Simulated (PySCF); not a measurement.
**F2: core binding energies at several levels of theory**

Aim: compute the core binding energies of F2 (`FF`) at several levels, and see how far they spread and what each costs.

Programs: PySCF 2.14.0, with density-fitted response routines of our own. Each step states its level of theory. These are calculated values for one molecule in the gas phase, unless marked as measured. Atoms are numbered from 0 throughout.

**Experimental background.**

Zheng, Zhang, Jin, Southworth, Cheng, Phys. Chem. Chem. Phys. 2022, 24, 13587 reports, for the gas: F1s binding energy of F0 696.69 eV.

The runs below are set against these values where they give the same quantity.

## 1. The starting structure

2 atoms, charge 0, multiplicity 1; geometry from: GFN2-xTB. The atoms were then displaced at random by about 0.01 Å, so the start is not that level's minimum.

Bonds of the start (Å): F0–F1 1.43.

## 2. Relaxing the molecule at PBE0-D3(BJ)/def2-SVP

Job settings and geometry (Å):

```
{"job": {"xc": "PBE0", "basis": "def2-SVP", "d3": "d3bj", "grid": 1, "shake": 0.01, "kind": "geom"}, "charge": 0, "multiplicity": 1}
F      0.723480    -0.028390     0.001270
F     -0.705990    -0.000420    -0.013400
```

On the command line:

```sh
$ OMP_NUM_THREADS=1 python probes_run.py task.json out
```

The driver reads the jobs from task.json and runs them one after another.

What it wrote:

```text
step   0  E = -199.15385901  max force = 0.035774
step   1  E = -199.13728287  max force = 0.165732
step   2  E = -199.15437844  max force = 0.037339
step   3  E = -199.15573238  max force = 0.005298
step   4  E = -199.15576827  max force = 0.000659
step   5  E = -199.15576919  max force = 0.000019
optimisation converged
```

Run time: 2 s. Hardware: 1 thread of Intel Xeon Platinum 8375C at 2.90GHz, shared host; peak memory 0.24 GiB.

Relaxation path: (the energy doesn't fall at every step)

```tsv
step	energy from step 0 (eV)	largest force component (eV/Å)
0	0.0000	1.8396
1	0.4511	8.5223
2	-0.0141	1.9200
3	-0.0510	0.2724
4	-0.0520	0.0339
5	-0.0520	0.0010
```

The bond:

```tsv
bond	before (Å)	after (Å)	change (Å)
F0–F1	1.430	1.377	-0.053
```

The final coordinates are the input of the step that follows.

```tsv
at the end point	value
point group (found at 0.08 Å tolerance)	Dinfh
rotational constants (GHz, main isotopes)	28.073, 28.073
dipole moment (D)	0.00
```

## 3. Core-electron binding energies: SCAN, X2C

Job settings and geometry (Å):

```
{"job": {"kind": "xps"}, "charge": 0, "multiplicity": 1}
F      0.696863    -0.028974     0.001658
F     -0.679373     0.000164    -0.013788
```

Level: delta-SCF UKS SCAN, pcX-2 on the ionised atom, pcseg-1 elsewhere, spin-free X2C.

What it wrote:

```text
ground state, core basis on atom 0 (F), 59 functions
  cycle   1  E = -199.65219375  |g| = 2.53e-01
  cycle   2  E = -199.64830437  |g| = 2.81e-01
  cycle   3  E = -199.65302740  |g| = 2.05e-01
  cycle   4  E = -199.65961919  |g| = 1.27e-02
  cycle   5  E = -199.65964213  |g| = 2.30e-03
  cycle   6  E = -199.65964312  |g| = 5.86e-04
  cycle   7  E = -199.65964405  |g| = 1.60e-04
  E(ground) = -199.65438278 Eh
hole in F 1s of atom 0
  cycle   1  E = -173.19959335  |g| = 2.55e+00
  cycle   2  E = -172.82872969  |g| = 2.33e+00
  cycle   3  E = -173.78464916  |g| = 9.32e-01
  cycle   4  E = -173.99586532  |g| = 4.16e-01
  cycle   5  E = -174.05742603  |g| = 4.04e-02
  cycle   6  E = -174.05795245  |g| = 1.04e-02
  cycle   7  E = -174.05805503  |g| = 5.10e-03
  cycle   8  E = -174.05816515  |g| = 5.98e-03
  cycle   9  E = -174.05797524  |g| = 3.17e-03
  cycle  10  E = -174.05793509  |g| = 1.27e-03
  cycle  11  E = -174.05793872  |g| = 9.16e-04
  cycle  12  E = -174.05794432  |g| = 1.24e-03
  cycle  13  E = -174.05793731  |g| = 6.13e-04
  cycle  14  E = -174.05793576  |g| = 8.89e-05
  E(ion) = -174.05902570 Eh   <S^2> = 0.7709   hole on atom = 1.000   binding energy = 696.485 eV
```

Wall time 0.88 s (1 thread of Intel Xeon Platinum 8375C at 2.90GHz, shared host); peak memory 0.24 GiB.

The holes in one table. −ε is the ground-state orbital energy:

```tsv
hole	stands for	environment	ΔSCF (eV)	−ε (eV)	⟨S²⟩	measured (eV)
F1s on F0	F0, F1	fluorine bonded to F	696.49	669.6	0.771	696.69
```

Measured: gas; Zheng, Zhang, Jin, Southworth, Cheng, Phys. Chem. Chem. Phys. 2022, 24, 13587.

Each hole run stands for the others of its class of like atoms.

## 4. Core-electron binding energies: r2SCAN, X2C

Job settings and geometry (Å):

```
{"job": {"kind": "xps", "xc": "r2SCAN"}, "charge": 0, "multiplicity": 1}
F      0.696863    -0.028974     0.001658
F     -0.679373     0.000164    -0.013788
```

Method: delta-SCF UKS r2SCAN, pcX-2 on the ionised atom, pcseg-1 elsewhere, spin-free X2C.

What it wrote:

```text
ground state, core basis on atom 0 (F), 59 functions
  cycle   1  E = -199.61561949  |g| = 2.38e-01
  cycle   2  E = -199.61639370  |g| = 2.00e-01
  cycle   3  E = -199.61702315  |g| = 1.79e-01
  cycle   4  E = -199.62219640  |g| = 1.56e-02
  cycle   5  E = -199.62223244  |g| = 3.02e-03
  cycle   6  E = -199.62223203  |g| = 2.99e-04
  E(ground) = -199.62254105 Eh
hole in F 1s of atom 0
  cycle   1  E = -173.16530951  |g| = 2.56e+00
  cycle   2  E = -172.79479127  |g| = 2.34e+00
  cycle   3  E = -173.76969472  |g| = 9.06e-01
  cycle   4  E = -173.96494319  |g| = 4.13e-01
  cycle   5  E = -174.02620928  |g| = 3.41e-02
  cycle   6  E = -174.02659140  |g| = 1.42e-02
  cycle   7  E = -174.02668710  |g| = 3.74e-03
  cycle   8  E = -174.02670889  |g| = 1.62e-03
  cycle   9  E = -174.02671302  |g| = 3.34e-04
  E(ion) = -174.02703984 Eh   <S^2> = 0.7748   hole on atom = 1.000   binding energy = 696.489 eV
```

Wall time 0.7 s (1 thread of Intel Xeon Platinum 8375C at 2.90GHz, shared host); peak memory 0.24 GiB.

The holes in one table. −ε is the ground-state orbital energy:

```tsv
hole	stands for	environment	ΔSCF (eV)	−ε (eV)	⟨S²⟩	measured (eV)
F1s on F0	F0, F1	fluorine bonded to F	696.49	669.7	0.775	696.69
```

Measured: gas; Zheng, Zhang, Jin, Southworth, Cheng, Phys. Chem. Chem. Phys. 2022, 24, 13587.

Each hole run stands for the others of its class of like atoms.

## 5. Core holes by ΔSCF: B3LYP, X2C

Job settings and geometry (Å):

```
{"job": {"kind": "xps", "xc": "B3LYP"}, "charge": 0, "multiplicity": 1}
F      0.696863    -0.028974     0.001658
F     -0.679373     0.000164    -0.013788
```

Method: delta-SCF UKS B3LYP, pcX-2 on the ionised atom, pcseg-1 elsewhere, spin-free X2C.

What it wrote:

```text
ground state, core basis on atom 0 (F), 59 functions
  cycle   1  E = -199.69980728  |g| = 2.63e-01
  cycle   2  E = -199.70416145  |g| = 1.77e-01
  cycle   3  E = -199.70600735  |g| = 1.25e-01
  cycle   4  E = -199.70838636  |g| = 1.58e-02
  cycle   5  E = -199.70841765  |g| = 4.25e-03
  cycle   6  E = -199.70842073  |g| = 1.72e-04
  E(ground) = -199.70818300 Eh
hole in F 1s of atom 0
  cycle   1  E = -173.25424759  |g| = 2.57e+00
  cycle   2  E = -172.97491284  |g| = 2.31e+00
  cycle   3  E = -173.97077879  |g| = 7.12e-01
  cycle   4  E = -174.08262178  |g| = 3.30e-01
  cycle   5  E = -174.11920015  |g| = 2.40e-02
  cycle   6  E = -174.11942533  |g| = 7.27e-03
  cycle   7  E = -174.11946815  |g| = 2.68e-03
  cycle   8  E = -174.11948739  |g| = 1.08e-03
  cycle   9  E = -174.11949006  |g| = 2.04e-04
  E(ion) = -174.11934317 Eh   <S^2> = 0.7676   hole on atom = 1.000   binding energy = 696.308 eV
```

Wall time 0.74 s (1 thread of Intel Xeon Platinum 8375C at 2.90GHz, shared host); peak memory 0.25 GiB.

The holes in one table. −ε is the ground-state orbital energy:

```tsv
hole	stands for	environment	ΔSCF (eV)	−ε (eV)	⟨S²⟩	measured (eV)
F1s on F0	F0, F1	fluorine bonded to F	696.31	675.2	0.768	696.69
```

Measured: gas; Zheng, Zhang, Jin, Southworth, Cheng, Phys. Chem. Chem. Phys. 2022, 24, 13587.

Each hole run stands for the others of its class of like atoms.

## 6. Core holes by ΔSCF: PBE0, X2C

Job settings and geometry (Å):

```
{"job": {"kind": "xps", "xc": "PBE0"}, "charge": 0, "multiplicity": 1}
F      0.696863    -0.028974     0.001658
F     -0.679373     0.000164    -0.013788
```

Level: delta-SCF UKS PBE0, pcX-2 on the ionised atom, pcseg-1 elsewhere, spin-free X2C.

What it wrote:

```text
ground state, core basis on atom 0 (F), 59 functions
  cycle   1  E = -199.50720632  |g| = 2.66e-01
  cycle   2  E = -199.51230015  |g| = 1.67e-01
  cycle   3  E = -199.51451168  |g| = 1.01e-01
  cycle   4  E = -199.51605342  |g| = 1.96e-02
  cycle   5  E = -199.51610425  |g| = 4.03e-03
  cycle   6  E = -199.51610643  |g| = 1.34e-04
  E(ground) = -199.51586857 Eh
hole in F 1s of atom 0
  cycle   1  E = -173.08088975  |g| = 2.57e+00
  cycle   2  E = -172.90650257  |g| = 2.21e+00
  cycle   3  E = -173.82515051  |g| = 6.51e-01
  cycle   4  E = -173.92213944  |g| = 2.88e-01
  cycle   5  E = -173.94980693  |g| = 1.96e-02
  cycle   6  E = -173.95000706  |g| = 6.64e-03
  cycle   7  E = -173.95006640  |g| = 3.40e-03
  cycle   8  E = -173.95010155  |g| = 1.20e-03
  cycle   9  E = -173.95010434  |g| = 2.49e-04
  E(ion) = -173.94996401 Eh   <S^2> = 0.7722   hole on atom = 1.000   binding energy = 695.684 eV
```

Run time: 0.77 s. Hardware: 1 thread of Intel Xeon Platinum 8375C at 2.90GHz, shared host; peak memory 0.25 GiB.

The holes in one table. −ε is the ground-state orbital energy:

```tsv
hole	stands for	environment	ΔSCF (eV)	−ε (eV)	⟨S²⟩	measured (eV)
F1s on F0	F0, F1	fluorine bonded to F	695.68	677.6	0.772	696.69
```

Measured: gas; Zheng, Zhang, Jin, Southworth, Cheng, Phys. Chem. Chem. Phys. 2022, 24, 13587.

Each hole run stands for the others of its class of like atoms.

## 7. X-ray photoelectron lines: PBE, X2C

Job settings and geometry (Å):

```
{"job": {"kind": "xps", "xc": "PBE"}, "charge": 0, "multiplicity": 1}
F      0.696863    -0.028974     0.001658
F     -0.679373     0.000164    -0.013788
```

Method: delta-SCF UKS PBE, pcX-2 on the ionised atom, pcseg-1 elsewhere, spin-free X2C.

What it wrote:

```text
ground state, core basis on atom 0 (F), 59 functions
  cycle   1  E = -199.52473539  |g| = 2.56e-01
  cycle   2  E = -199.52465689  |g| = 2.37e-01
  cycle   3  E = -199.52480137  |g| = 2.23e-01
  cycle   4  E = -199.53268892  |g| = 1.85e-02
  cycle   5  E = -199.53273971  |g| = 2.65e-03
  cycle   6  E = -199.53274058  |g| = 4.17e-04
  E(ground) = -199.53242945 Eh
hole in F 1s of atom 0
  cycle   1  E = -173.11286410  |g| = 2.59e+00
  cycle   2  E = -172.52615658  |g| = 2.56e+00
  cycle   3  E = -173.65694878  |g| = 1.03e+00
  cycle   4  E = -173.86062960  |g| = 5.60e-01
  cycle   5  E = -173.97422613  |g| = 6.89e-02
  cycle   6  E = -173.97585760  |g| = 1.65e-02
  cycle   7  E = -173.97596057  |g| = 2.92e-03
  cycle   8  E = -173.97597048  |g| = 1.41e-03
  cycle   9  E = -173.97597112  |g| = 3.07e-04
  E(ion) = -173.97578604 Eh   <S^2> = 0.7630   hole on atom = 1.000   binding energy = 695.432 eV
```

It took 0.44 s on 1 thread of Intel Xeon Platinum 8375C at 2.90GHz, shared host; peak memory 0.25 GiB.

Binding energies by hole, beside the orbital energy of the ground state; the difference holds orbital relaxation and, for a density functional, its self-interaction error:

```tsv
hole	stands for	environment	ΔSCF (eV)	−ε (eV)	⟨S²⟩	measured (eV)
F1s on F0	F0, F1	fluorine bonded to F	695.43	663.3	0.763	696.69
```

Measured: gas; Zheng, Zhang, Jin, Southworth, Cheng, Phys. Chem. Chem. Phys. 2022, 24, 13587.

Each hole run stands for the others of its class of like atoms.

## 8. Core holes by ΔSCF: TPSS, X2C

Job settings and geometry (Å):

```
{"job": {"kind": "xps", "xc": "TPSS"}, "charge": 0, "multiplicity": 1}
F      0.696863    -0.028974     0.001658
F     -0.679373     0.000164    -0.013788
```

Level: delta-SCF UKS TPSS, pcX-2 on the ionised atom, pcseg-1 elsewhere, spin-free X2C.

What it wrote:

```text
ground state, core basis on atom 0 (F), 59 functions
  cycle   1  E = -199.72089229  |g| = 2.57e-01
  cycle   2  E = -199.72100435  |g| = 2.29e-01
  cycle   3  E = -199.72135777  |g| = 2.11e-01
  cycle   4  E = -199.72849474  |g| = 1.78e-02
  cycle   5  E = -199.72854347  |g| = 1.37e-03
  cycle   6  E = -199.72854302  |g| = 5.02e-04
  cycle   7  E = -199.72854312  |g| = 8.82e-05
  E(ground) = -199.72821328 Eh
hole in F 1s of atom 0
  cycle   1  E = -173.27054573  |g| = 2.58e+00
  cycle   2  E = -172.76253707  |g| = 2.49e+00
  cycle   3  E = -173.83658319  |g| = 9.82e-01
  cycle   4  E = -174.05262229  |g| = 4.75e-01
  cycle   5  E = -174.13457721  |g| = 4.50e-02
  cycle   6  E = -174.13516034  |g| = 1.61e-02
  cycle   7  E = -174.13525642  |g| = 2.01e-03
  cycle   8  E = -174.13525936  |g| = 8.04e-04
  cycle   9  E = -174.13526013  |g| = 1.23e-04
  E(ion) = -174.13511113 Eh   <S^2> = 0.7634   hole on atom = 1.000   binding energy = 696.424 eV
```

Wall time 0.74 s (1 thread of Intel Xeon Platinum 8375C at 2.90GHz, shared host); peak memory 0.25 GiB.

Binding energies by hole, beside the orbital energy of the ground state; the difference holds orbital relaxation and, for a density functional, its self-interaction error:

```tsv
hole	stands for	environment	ΔSCF (eV)	−ε (eV)	⟨S²⟩	measured (eV)
F1s on F0	F0, F1	fluorine bonded to F	696.42	667.4	0.763	696.69
```

Measured: gas; Zheng, Zhang, Jin, Southworth, Cheng, Phys. Chem. Chem. Phys. 2022, 24, 13587.

Each hole run stands for the others of its class of like atoms.

## 9. X-ray photoelectron lines: HF, X2C

Job settings and geometry (Å):

```
{"job": {"kind": "xps", "xc": "HF"}, "charge": 0, "multiplicity": 1}
F      0.696863    -0.028974     0.001658
F     -0.679373     0.000164    -0.013788
```

Method: delta-SCF UKS HF, pcX-2 on the ionised atom, pcseg-1 elsewhere, spin-free X2C.

What it wrote:

```text
ground state, core basis on atom 0 (F), 59 functions
  cycle   1  E = -198.84275349  |g| = 3.85e-01
  cycle   2  E = -198.86358429  |g| = 1.29e-01
  cycle   3  E = -198.86553529  |g| = 2.08e-02
  cycle   4  E = -198.86562766  |g| = 8.72e-03
  cycle   5  E = -198.86563916  |g| = 3.29e-03
  cycle   6  E = -198.86564105  |g| = 7.86e-04
  cycle   7  E = -198.86564122  |g| = 1.86e-04
  E(ground) = -198.86564122 Eh
hole in F 1s of atom 0
  cycle   1  E = -172.41443504  |g| = 2.53e+00
  cycle   2  E = -172.97627217  |g| = 1.36e+00
  cycle   3  E = -173.30103633  |g| = 1.47e-01
  cycle   4  E = -173.30889259  |g| = 5.23e-02
  cycle   5  E = -173.31027900  |g| = 2.35e-02
  cycle   6  E = -173.31130527  |g| = 1.59e-02
  cycle   7  E = -173.31216879  |g| = 1.18e-02
  cycle   8  E = -173.31296533  |g| = 4.39e-03
  cycle   9  E = -173.31302837  |g| = 5.40e-04
  cycle  10  E = -173.31302879  |g| = 2.00e-04
  E(ion) = -173.31302879 Eh   <S^2> = 0.8472   hole on atom = 1.000   binding energy = 695.322 eV
```

It took 0.33 s on 1 thread of Intel Xeon Platinum 8375C at 2.90GHz, shared host; peak memory 0.25 GiB.

Binding energies by hole, beside the orbital energy of the ground state; the difference holds orbital relaxation and, for a density functional, its self-interaction error:

```tsv
hole	stands for	environment	ΔSCF (eV)	−ε (eV)	⟨S²⟩	measured (eV)
F1s on F0	F0, F1	fluorine bonded to F	695.32	719.8	0.847	696.69
```

Measured: gas; Zheng, Zhang, Jin, Southworth, Cheng, Phys. Chem. Chem. Phys. 2022, 24, 13587.

Each hole run stands for the others of its class of like atoms.

(Continued in part 2 of 2.)
